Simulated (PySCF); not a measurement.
# M06-L/cc-pVDZ run of C2H6S (dimethyl sulfide)

What is the vertical singlet–triplet gap of C2H6S (dimethyl sulfide) at M06-L/cc-pVDZ? 

The results are computed with PySCF 2.14.0.

4 further runs of the same task are left out: 4 set aside as unsound or not needed.

**Measured values to compare with.**

From NIST CCCBDB, for the gas: dipole moment 1.5 D.

The runs below are set against these values where they give the same quantity.

## 1. The molecule

The species is C2H6S (9 atoms), meant as a singlet with charge 0. SMILES: `CSC`. The shape is that of a PBE0-D4/def2-TZVP optimisation.

Bond lengths: C1–S2 1.795 Å, S2–C3 1.795 Å, C1–H4 1.092 Å, C1–H5 1.090 Å, C1–H6 1.092 Å, C3–H7 1.092 Å, C3–H8 1.090 Å, C3–H9 1.092 Å. Some angles: C1–S2–C3 99.4°, S2–C1–H4 111.2°, S2–C1–H5 107.2°, S2–C1–H6 111.2°, S2–C3–H7 111.2°, S2–C3–H8 107.2°, S2–C3–H9 111.2°, H4–C1–H5 108.7°, H4–C1–H6 109.7°, H5–C1–H6 108.7°.

## 2. The energy at M06-L/cc-pVDZ

Contents of run.py:

```python
# CSC
from pyscf import gto, dft

mol = gto.Mole()
mol.atom = '''
C     -0.897431     1.978354    -1.384224
S      1.561859    -0.350355    -1.579811
C      0.987571    -2.009535     1.322997
H     -2.761457     1.094529    -1.335469
H     -0.764772     3.148284    -3.075340
H     -0.656491     3.182488     0.274199
H     -0.896297    -2.851219     1.342650
H      2.386346    -3.517347     1.450176
H      1.208102    -0.763071     2.952697
'''
mol.charge = 0
mol.basis = 'cc-pvdz'
mol.max_memory = 1860
mol.unit = 'bohr'
mol.spin = 0
mol.verbose = 4
mol.build()

ks = dft.RKS(mol)
ks.xc = 'm06-l'
ks.conv_tol = 1e-10
ks.grids.level = 5
ks.kernel()
if not ks.converged:
    ks = ks.newton().run(ks.mo_coeff, ks.mo_occ)

e_final = ks.e_tot
print('E = %.10f Eh' % e_final)
```

On the command line:

```bash
$ OMP_NUM_THREADS=1 python run.py
```

What it wrote:

```text
PySCF version 2.14.0

[INPUT] num. atoms = 9
[INPUT] num. electrons = 34
[INPUT] charge = 0
[INPUT] spin (= nelec alpha-beta = 2S) = 0
[INPUT] symmetry False subgroup None
[INPUT] Mole.unit = bohr
[INPUT] Symbol           X                Y                Z      unit          X                Y                Z       unit  Magmom
[INPUT]  1 C     -0.474900033573   1.046899851932  -0.732499795609 AA   -0.897431000000   1.978354000000  -1.384224000000 Bohr   0.0
[INPUT]  2 S      0.826500189470  -0.185399881732  -0.835999978761 AA    1.561859000000  -0.350355000000  -1.579811000000 Bohr   0.0
[INPUT]  3 C      0.522600067365  -1.063400126546   0.700099862516 AA    0.987571000000  -2.009535000000   1.322997000000 Bohr   0.0
[INPUT]  4 H     -1.461300113336   0.579199803491  -0.706699760690 AA   -2.761457000000   1.094529000000  -1.335469000000 Bohr   0.0
[INPUT]  5 H     -0.404699913950   1.666000146304  -1.627399843831 AA   -0.764772000000   3.148284000000  -3.075340000000 Bohr   0.0
[INPUT]  6 H     -0.347400076374   1.684100123626   0.145099862057 AA   -0.656491000000   3.182488000000   0.274199000000 Bohr   0.0
[INPUT]  7 H     -0.474299946616  -1.508800118142   0.710499782242 AA   -0.896297000000  -2.851219000000   1.342650000000 Bohr   0.0
[INPUT]  8 H      1.262799920570  -1.861299875298   0.767400091023 AA    2.386346000000  -3.517347000000   1.450176000000 Bohr   0.0
[INPUT]  9 H      0.639300046867  -0.403799783514   1.562499963152 AA    1.208102000000  -0.763071000000   2.952697000000 Bohr   0.0

nuclear repulsion = 111.397065675991
number of shells = 33
number of NR pGTOs = 135
number of NR cGTOs = 76
basis = cc-pvdz
ecp = {}

******** <class 'pyscf.dft.rks.RKS'> ********
method = RKS
initial guess = minao
damping factor = 0
level_shift factor = 0
DIIS = <class 'pyscf.scf.diis.CDIIS'>
diis_start_cycle = 1
diis_space = 8
diis_damp = 0
SCF conv_tol = 1e-10
SCF conv_tol_grad = None
SCF max_cycles = 50
direct_scf = True
direct_scf_tol = 1e-13
XC library pyscf.dft.libxc version 7.0.0
    S. Lehtola, C. Steigemann, M. J.T. Oliveira, and M. A.L. Marques.,  SoftwareX 7, 1–5 (2018)
XC functionals = m06-l
    Y. Zhao and D. G. Truhlar.,  Theor. Chem. Acc. 120, 215 (2008)
radial grids:
    Treutler-Ahlrichs [JCP 102, 346 (1995); DOI:10.1063/1.469408] (M4) radial grids

becke partition: Becke, JCP 88, 2547 (1988); DOI:10.1063/1.454033
pruning grids: <function nwchem_prune>
grids dens level: 5
symmetrized grids: False
atomic radii adjust function: <function treutler_atomic_radii_adjust>
small_rho_cutoff = 0
Set gradient conv threshold to 1e-05
Initial guess from minao.
tot grids = 270248
init E= -477.993076927007
  HOMO = -0.265165506930835  LUMO = -0.03422992686545  gap/eV = 6.28408
cycle= 1 E= -477.964236382994  delta_E= 0.0288  |g|= 0.345  |ddm|=  2.6
  HOMO = -0.147847267867257  LUMO = 0.0740499817899907  gap/eV = 6.03813
cycle= 2 E= -477.946525873097  delta_E= 0.0177  |g|= 0.436  |ddm|= 0.699
  HOMO = -0.183873774897287  LUMO = 0.035406260269514  gap/eV = 5.96691
cycle= 3 E= -477.998206068479  delta_E= -0.0517  |g|= 0.0488  |ddm|= 0.392
  HOMO = -0.190512503156258  LUMO = 0.0310718775704277  gap/eV = 6.02962
cycle= 4 E= -477.998892953713  delta_E= -0.000687  |g|= 0.0131  |ddm|= 0.0719
  HOMO = -0.188639922083105  LUMO = 0.0324400642662219  gap/eV = 6.01589
cycle= 5 E= -477.998945768724  delta_E= -5.28e-05  |g|= 0.00355  |ddm|= 0.017
  HOMO = -0.189146392970932  LUMO = 0.0322023159140845  gap/eV = 6.02321
cycle= 6 E= -477.998949287131  delta_E= -3.52e-06  |g|= 0.000635  |ddm|= 0.00364
  HOMO = -0.189020686651082  LUMO = 0.0322668251330267  gap/eV = 6.02154
cycle= 7 E= -477.998949403636  delta_E= -1.17e-07  |g|= 0.000127  |ddm|= 0.000791
  HOMO = -0.189015184178245  LUMO = 0.0322737814695411  gap/eV = 6.02158
cycle= 8 E= -477.998949408707  delta_E= -5.07e-09  |g|= 1.24e-05  |ddm|= 0.000146
  HOMO = -0.189013906327849  LUMO = 0.0322757425526237  gap/eV = 6.02160
cycle= 9 E= -477.998949408762  delta_E= -5.45e-11  |g|= 2.25e-06  |ddm|= 1.88e-05
  HOMO = -0.189013956614967  LUMO = 0.0322756773775197  gap/eV = 6.02160
Extra cycle  E= -477.998949408763  delta_E= -1.25e-12  |g|= 1.8e-06  |ddm|= 4.54e-06
converged SCF energy = -477.998949408763
E = -477.9989494088 Eh
```

Run time: 26 s. Hardware: 1 thread of Arm Neoverse V1, shared host; peak memory 0.4 GiB.

## 3. The triplet at the same level

Contents of calc.py:

```python
from pyscf import gto, dft

mol = gto.Mole()
mol.atom = '''
C     -0.897431     1.978354    -1.384224
S      1.561859    -0.350355    -1.579811
C      0.987571    -2.009535     1.322997
H     -2.761457     1.094529    -1.335469
H     -0.764772     3.148284    -3.075340
H     -0.656491     3.182488     0.274199
H     -0.896297    -2.851219     1.342650
H      2.386346    -3.517347     1.450176
H      1.208102    -0.763071     2.952697
'''
mol.verbose = 4
mol.basis = 'cc-pvdz'
mol.spin = 2
mol.max_memory = 1860
mol.charge = 0
mol.unit = 'bohr'
mol.build()

calc0 = dft.UKS(mol)
calc0.xc = 'm06-l'
calc0.conv_tol = 1e-10
calc0.grids.level = 5
calc0.kernel()
if not calc0.converged:
    calc0 = calc0.newton().run(calc0.mo_coeff, calc0.mo_occ)

etot = calc0.e_tot
print(f'total energy: {etot:.8f} hartree')
```

On the command line:

```bash
$ OMP_NUM_THREADS=1 python calc.py
```

What it wrote:

```text
PySCF version 2.14.0

[INPUT] num. atoms = 9
[INPUT] num. electrons = 34
[INPUT] charge = 0
[INPUT] spin (= nelec alpha-beta = 2S) = 2
[INPUT] symmetry False subgroup None
[INPUT] Mole.unit = bohr
[INPUT] Symbol           X                Y                Z      unit          X                Y                Z       unit  Magmom
[INPUT]  1 C     -0.474900033573   1.046899851932  -0.732499795609 AA   -0.897431000000   1.978354000000  -1.384224000000 Bohr   0.0
[INPUT]  2 S      0.826500189470  -0.185399881732  -0.835999978761 AA    1.561859000000  -0.350355000000  -1.579811000000 Bohr   0.0
[INPUT]  3 C      0.522600067365  -1.063400126546   0.700099862516 AA    0.987571000000  -2.009535000000   1.322997000000 Bohr   0.0
[INPUT]  4 H     -1.461300113336   0.579199803491  -0.706699760690 AA   -2.761457000000   1.094529000000  -1.335469000000 Bohr   0.0
[INPUT]  5 H     -0.404699913950   1.666000146304  -1.627399843831 AA   -0.764772000000   3.148284000000  -3.075340000000 Bohr   0.0
[INPUT]  6 H     -0.347400076374   1.684100123626   0.145099862057 AA   -0.656491000000   3.182488000000   0.274199000000 Bohr   0.0
[INPUT]  7 H     -0.474299946616  -1.508800118142   0.710499782242 AA   -0.896297000000  -2.851219000000   1.342650000000 Bohr   0.0
[INPUT]  8 H      1.262799920570  -1.861299875298   0.767400091023 AA    2.386346000000  -3.517347000000   1.450176000000 Bohr   0.0
[INPUT]  9 H      0.639300046867  -0.403799783514   1.562499963152 AA    1.208102000000  -0.763071000000   2.952697000000 Bohr   0.0

nuclear repulsion = 111.397065675991
number of shells = 33
number of NR pGTOs = 135
number of NR cGTOs = 76
basis = cc-pvdz
ecp = {}

******** <class 'pyscf.dft.uks.UKS'> ********
method = UKS
initial guess = minao
damping factor = 0
level_shift factor = 0
DIIS = <class 'pyscf.scf.diis.CDIIS'>
diis_start_cycle = 1
diis_space = 8
diis_damp = 0
SCF conv_tol = 1e-10
SCF conv_tol_grad = None
SCF max_cycles = 50
direct_scf = True
direct_scf_tol = 1e-13
number electrons alpha = 18  beta = 16
XC library pyscf.dft.libxc version 7.0.0
    S. Lehtola, C. Steigemann, M. J.T. Oliveira, and M. A.L. Marques.,  SoftwareX 7, 1–5 (2018)
XC functionals = m06-l
    Y. Zhao and D. G. Truhlar.,  Theor. Chem. Acc. 120, 215 (2008)
radial grids:
    Treutler-Ahlrichs [JCP 102, 346 (1995); DOI:10.1063/1.469408] (M4) radial grids

becke partition: Becke, JCP 88, 2547 (1988); DOI:10.1063/1.454033
pruning grids: <function nwchem_prune>
grids dens level: 5
symmetrized grids: False
atomic radii adjust function: <function treutler_atomic_radii_adjust>
small_rho_cutoff = 0
Set gradient conv threshold to 1e-05
tot grids = 270248
init E= -477.993076927007
[... the frontier-level lines of each cycle are left out ...]


cycle= 1 E= -477.747296506482  delta_E= 0.246  |g|= 0.292  |ddm|= 3.14


cycle= 2 E= -477.720468198589  delta_E= 0.0268  |g|= 0.367  |ddm|= 1.27


cycle= 3 E= -477.793881960281  delta_E= -0.0734  |g|= 0.0355  |ddm|= 0.761


cycle= 4 E= -477.794639422018  delta_E= -0.000757  |g|= 0.00915  |ddm|= 0.12


cycle= 5 E= -477.794692879031  delta_E= -5.35e-05  |g|= 0.00439  |ddm|= 0.0337


cycle= 6 E= -477.794705037293  delta_E= -1.22e-05  |g|= 0.000842  |ddm|= 0.0141


cycle= 7 E= -477.794705508827  delta_E= -4.72e-07  |g|= 0.000211  |ddm|= 0.00288


cycle= 8 E= -477.794705542591  delta_E= -3.38e-08  |g|= 6.51e-05  |ddm|= 0.000881


cycle= 9 E= -477.794705540188  delta_E= 2.4e-09  |g|= 9.46e-05  |ddm|= 0.00107


cycle= 10 E= -477.794705546092  delta_E= -5.9e-09  |g|= 8.83e-06  |ddm|= 0.000717


cycle= 11 E= -477.794705546171  delta_E= -7.98e-11  |g|= 2.36e-06  |ddm|= 4.65e-05


Extra cycle  E= -477.794705546176  delta_E= -4.43e-12  |g|= 2.64e-06  |ddm|= 7.95e-06
converged SCF energy = -477.794705546176  <S^2> = 2.0037124  2S+1 = 3.0024739
total energy: -477.79470555 hartree
```

Wall time 59 s (1 thread of Arm Neoverse V1, shared host); peak memory 0.46 GiB.

## 4. Results

Level: M06-L/cc-pVDZ.

```
                                        quantity          value
                           singlet: total energy  -477.99895 Eh
                          singlet: dipole moment         1.57 D
                            singlet: HOMO energy       -5.14 eV
                            singlet: LUMO energy        0.88 eV
                          singlet: HOMO–LUMO gap        6.02 eV
                           triplet: total energy  -477.79471 Eh
                          triplet: dipole moment         1.17 D
     triplet: HOMO energy (highest over α and β)        0.03 eV
                                   triplet: ⟨S²⟩          2.004
vertical energy of the triplet above the singlet       5.558 eV
```

In words: At this shape the triplet lies 5.56 eV (536 kJ/mol) above the singlet. Mulliken charges (singlet) run from -0.17 on C3 to +0.08 on H5; they depend strongly on the basis. At M06-L/cc-pVDZ: Experiment gives 1.50 D for the dipole moment (NIST CCCBDB), so the computed value is 0.07 D (4 %) too high.
